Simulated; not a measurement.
# BH₃S (triplet): correlated methods under varied settings at distance B1–H4 along a hydrogen transfer = 1.580 Å

Aim: run BH₃S (triplet) at one geometry under a spread of methods and options, and see what each costs and gives.

Program: an electronic-structure code, Gaussian basis. Level of theory: the settings change from run to run. These are calculated values, not measurements.

11 further runs of the same task are left out: 5 for a known fault of the program, 2 for a mislabelled method, 4 that didn't finish.

**1. What is computed**

The geometry derives from fragments relaxed apart (PBE0/def2-TZVP) and kept rigid, so it is no stationary point. A hydrogen atom is moved between rigid fragments.

5 atoms, charge 0, spin multiplicity 3.

Atoms are counted from 1 here; the program's logs count them from 0.

Bond lengths: B1–H2 1.193 Å, B1–H3 1.193 Å. Angles: H2–B1–H3 120.0°.

**2. CISDTQ/STO-3G**

in.yaml reads:

```yaml
crystal:
  periodic: [false, false, false]
  atoms:
    - {symbol: B, position_ang: [-2.278895, 0.000000, 0.000000]}
    - {symbol: H, position_ang: [-2.875628, 1.033571, 0.000000]}
    - {symbol: H, position_ang: [-2.875628, -1.033571, 0.000000]}
    - {symbol: H, position_ang: [-0.698895, 0.000000, 0.000000]}
    - {symbol: S, position_ang: [0.971105, 0.000000, 0.000000]}
basis:
  gaussian: {orbitals: STO-3G}
magnetization: {spin_polarized: false, initial_magnetization: 2}
correlation: {active_space: {ras: {orbitals: [5, 2, 4], electrons: 12, max_holes: 4, max_particles: 4}, fixed_orbitals: true}}
output: {forces: true}
```

On the command line:

```
> dft run in.yaml --threads 1 --pin off --events-out ev --progress --plain --max-ram 2393MiB
```

The program printed:

```text
Functional definition: HF
  name "HF"
  cite "Fock, Z. Phys. 61, 126 (1930) doi:10.1007/BF01340294"
  parent pbe
  exchange = exact_x
  correlation = 0
194 factors; integrals over basis functions are off by at most 2.7e-5 eV
mean field evaluation 1: about -11402.8741 eV, gradient 1.3e1 eV
mean field evaluation 2: about -11402.8901 eV, gradient 1.3e1 eV
mean field evaluation 4: about -11404.5433 eV, gradient 1.5e0 eV
mean field evaluation 8: about -11404.6228 eV, gradient 6.2e-3 eV
mean field evaluation 16: about -11401.9226 eV, gradient 2.0e-1 eV
mean field evaluation 32: about -11398.4369 eV, gradient 3.6e0 eV
mean field evaluation 64: about -11404.6248 eV, gradient 4.3e-1 eV
mean field evaluation 96: about -11404.5583 eV, gradient 6.9e-1 eV
mean field evaluation 128: about -11404.6224 eV, gradient 4.6e-3 eV
mean field -11404.62276013 eV, -419.1121561039 hartree, gradient 1.2e-6 eV, S^2 2.000000; 17 other end points of the search recorded, 0 dependent functions left out
reference -11404.62276013 eV, -419.1121561039 hartree; 13, 11 occupied and 4, 6 virtual orbitals, 194 factors
state -11406.71631962 eV, -419.1890929962 hartree
the calculation of the forces begins
mean field evaluation 160: about -11404.6228 eV, gradient 1.2e-6 eV
Total energy: -11406.71631962 eV, -419.1890929962 hartree
Atom 0 at    -2.278895     0.000000     0.000000 Å, force     2.599326     0.000000     0.000000 eV/Å
Atom 1 at    -2.875628     1.033571     0.000000 Å, force     0.189555    -0.118303    -0.000000 eV/Å
Atom 2 at    -2.875628    -1.033571     0.000000 Å, force     0.189555     0.118303     0.000000 eV/Å
Atom 3 at    -0.698895     0.000000     0.000000 Å, force    -3.397517    -0.000000     0.000000 eV/Å
Atom 4 at     0.971105     0.000000     0.000000 Å, force     0.419081     0.000000     0.000000 eV/Å
Dipole moment:    -0.048911     0.000000    -0.000000 e Å
```

Wall time 1.6 s (1 thread of Arm Neoverse V1, shared host).

From the report: 21,084 determinants.

**3. HF/cc-pVDZ**

in.yaml, as its differences from that of step 2:

```diff
@@ -9,5 +9,5 @@
 basis:
-  gaussian: {orbitals: STO-3G}
+  gaussian: {orbitals: cc-pVDZ}
 magnetization: {spin_polarized: false, initial_magnetization: 2}
-correlation: {active_space: {ras: {orbitals: [5, 2, 4], electrons: 12, max_holes: 4, max_particles: 4}, fixed_orbitals: true}}
-output: {forces: true}
+hamiltonian: {xc: hf}
+output: {forces: true, orbitals: {seedname: orbitals}}
```

Launched as before.

The program printed, cut to the lines that bear on the results:

```text
Functional definition: HF
  name "HF"
  cite "Fock, Z. Phys. 61, 126 (1930) doi:10.1007/BF01340294"
  parent pbe
[...]
456 factors; integrals over basis functions are off by at most 1.2e-3 eV
[...]
mean field -11532.78030642 eV, -423.8218590616 hartree, gradient 8.3e-6 eV, S^2 2.000000; 4 other end points of the search recorded, 0 dependent functions left out
[...]
reference -11532.78030642 eV, -423.8218590616 hartree; 13, 11 occupied and 34, 36 virtual orbitals, 456 factors
Total energy: -11532.78030642 eV, -423.8218590616 hartree
Atom 0 at    -2.278895     0.000000     0.000000 Å, force     1.723609     0.000000     0.000000 eV/Å
Atom 1 at    -2.875628     1.033571     0.000000 Å, force     0.304697     0.195918     0.000000 eV/Å
Atom 2 at    -2.875628    -1.033571     0.000000 Å, force     0.304697    -0.195918     0.000000 eV/Å
Atom 3 at    -0.698895     0.000000     0.000000 Å, force    -2.842303    -0.000000    -0.000000 eV/Å
Atom 4 at     0.971105     0.000000     0.000000 Å, force     0.509300    -0.000000    -0.000000 eV/Å
Dipole moment:    -0.425916     0.000000     0.000000 e Å
```

Wall time 1.2 s (1 thread of Arm Neoverse V1, shared host).

**4. CCSD on UHF/cc-pVDZ**

in.yaml, as its differences from that of step 3:

```diff
@@ -10,4 +10,6 @@
   gaussian: {orbitals: cc-pVDZ}
-magnetization: {spin_polarized: false, initial_magnetization: 2}
-hamiltonian: {xc: hf}
-output: {forces: true, orbitals: {seedname: orbitals}}
+magnetization: {spin_polarized: true, initial_magnetization: 2}
+correlation: {method: ccsd, electrons: valence}
+accuracy: high
+scf: {lower_state_search: light}
+output: {forces: true}
```

Same command.

The program printed, cut to the lines that bear on the results:

```text
Functional definition: HF
  name "HF"
  cite "Fock, Z. Phys. 61, 126 (1930) doi:10.1007/BF01340294"
  parent pbe
[...]
982 factors; integrals over basis functions are off by at most 3.5e-9 eV
[...]
mean field -11533.11631631 eV, -423.8342071975 hartree, gradient 1.0e-8 eV, S^2 2.051679; 11 other end points of the search recorded, 0 dependent functions left out
determinant -11533.11631631 eV, -423.8342071975 hartree, with singles and doubles -11539.40384839 eV, -424.0652697393 hartree
determinant -11533.09783867 eV, -423.8335281568 hartree, with singles and doubles -11539.38474303 eV, -424.0645676305 hartree
determinant -11531.71794350 eV, -423.7828179444 hartree, with singles and doubles -11538.05888606 eV, -424.0158432854 hartree
determinant -11530.55595557 eV, -423.7401156757 hartree, with singles and doubles -11537.15865152 eV, -423.9827602762 hartree
[...]
reference -11533.11631631 eV, -423.8342071975 hartree; 7, 5 occupied and 34, 36 virtual orbitals, 982 factors
second order -5.11294603 eV of doubles, -0.00000000 eV of singles
cycle   1  -6.28766978 eV  change    5.7e-6 eV  update   4.2e-6
[...]
cycle  13  -6.28766418 eV  change  -4.0e-10 eV  update   1.1e-9
[...]
Total energy: -11539.40398049 eV, -424.0652745942 hartree
Atom 0 at    -2.278895     0.000000     0.000000 Å, force     1.610357     0.000000    -0.000000 eV/Å
Atom 1 at    -2.875628     1.033571     0.000000 Å, force     0.124605     0.434244    -0.000000 eV/Å
Atom 2 at    -2.875628    -1.033571     0.000000 Å, force     0.124605    -0.434244     0.000000 eV/Å
Atom 3 at    -0.698895     0.000000     0.000000 Å, force    -1.921438    -0.000000     0.000000 eV/Å
Atom 4 at     0.971105     0.000000     0.000000 Å, force     0.061871    -0.000000     0.000000 eV/Å
Dipole moment:    -0.360860     0.000000     0.000000 e Å
```

Wall time 19 s (1 thread of Arm Neoverse V1, shared host).

From the report: ⟨S²⟩ of the determinant 2.052 (pure triplet: 2.00); correlation -6.2877 eV; T1 0.016; largest double amplitude 0.06.

**5. BCCD(T)/cc-pVDZ**

in.yaml, as its differences from that of step 4:

```diff
@@ -11,5 +11,4 @@
 magnetization: {spin_polarized: true, initial_magnetization: 2}
-correlation: {method: ccsd, electrons: valence}
-accuracy: high
-scf: {lower_state_search: light}
+hamiltonian: {xc: {name: PBE}}
+correlation: {method: bccd_t, electrons: outside_noble_gas, diis_vectors: 4}
 output: {forces: true}
```

Same command.

The program printed, cut to the lines that bear on the results:

```text
Functional definition: PBE
  name "PBE"
  cite "Perdew, Burke & Ernzerhof, Phys. Rev. Lett. 77, 3865 (1996) doi:10.1103/PhysRevLett.77.3865"
  parent pbe
[...]
456 factors; integrals over basis functions are off by at most 1.2e-3 eV
[...]
mean field -11550.03611230 eV, -424.4559982313 hartree, gradient 6.1e-7 eV, S^2 2.005501; 14 other end points of the search recorded, 0 dependent functions left out
6 core orbitals not correlated: weight in the atoms' cores, before any rotation towards them, 1.000 or more for the frozen orbitals, at most 0.000 for the correlated occupied ones
reference -11532.56280142 eV, -423.8138659005 hartree; 7, 5 occupied and 34, 36 virtual orbitals, 456 factors
second order -5.49486971 eV of doubles, -0.29735251 eV of singles
cycle   1  -6.47178374 eV  change   -6.8e-1 eV  update   6.7e-2
[...]
cycle  23  -6.74436738 eV  change    5.9e-9 eV  update   1.5e-8
perturbative correction -0.13321488 eV, -0.0048955566 hartree
[...]
the multipliers restart with 30 DIIS vectors
Total energy: -11539.44038369 eV, -424.0666123870 hartree
Atom 0 at    -2.278895     0.000000     0.000000 Å, force     1.613709     0.000000     0.000000 eV/Å
Atom 1 at    -2.875628     1.033571     0.000000 Å, force     0.108345     0.459049     0.000000 eV/Å
Atom 2 at    -2.875628    -1.033571     0.000000 Å, force     0.108345    -0.459049    -0.000000 eV/Å
Atom 3 at    -0.698895     0.000000     0.000000 Å, force    -1.857085     0.000000    -0.000000 eV/Å
Atom 4 at     0.971105     0.000000     0.000000 Å, force     0.026687    -0.000000     0.000000 eV/Å
Dipole moment:    -0.353614    -0.000000     0.000000 e Å
```

Wall time 53 s (1 thread of Arm Neoverse V1, shared host); peak memory 0.25 GiB.

From the report: ⟨S²⟩ of the determinant 2.006 (pure triplet: 2.00); correlation -6.8776 eV; largest double amplitude 0.06.

**6. The runs in one table**

Where basis and cores are those of an earlier UCCSDT(Q)/cc-pVDZ run (-11539.5667 eV), and the state is the same kind, the miss against it is given.

| level | correlated | functions | energy (eV) | from UCCSDT(Q) (meV) | time |
| --- | --- | --- | --- | --- | --- |
| CISDTQ/STO-3G | valence | 17 | -11406.7163 |  | 1.6 s |
| HF/cc-pVDZ |  | 47 | -11532.7803 | 6786.4 | 1.2 s |
| CCSD on UHF/cc-pVDZ | valence | 47 | -11539.4040 | 162.7 | 19 s |
| BCCD(T)/cc-pVDZ (on PBE orbitals) | outside noble gas | 47 | -11539.4404 | 126.3 | 53 s |

**7. Summary of results**

```
quantity                                    value
    runs                                        4
quickest                        HF/cc-pVDZ, 1.2 s
 slowest  BCCD(T)/cc-pVDZ (on PBE orbitals), 53 s
```

Total energies in different bases, with other cores or another treatment of relativity can't be set against each other. BCCD(T)/cc-pVDZ (on PBE orbitals) took 45 times as long as HF/cc-pVDZ; the jobs differ in more than the method. Among the correlated runs with a miss given, it spans +126 to +163 meV. Hartree-Fock, CASSCF and CASCI lack dynamic correlation by design. Cores frozen from Kohn-Sham orbitals shift the total energy.
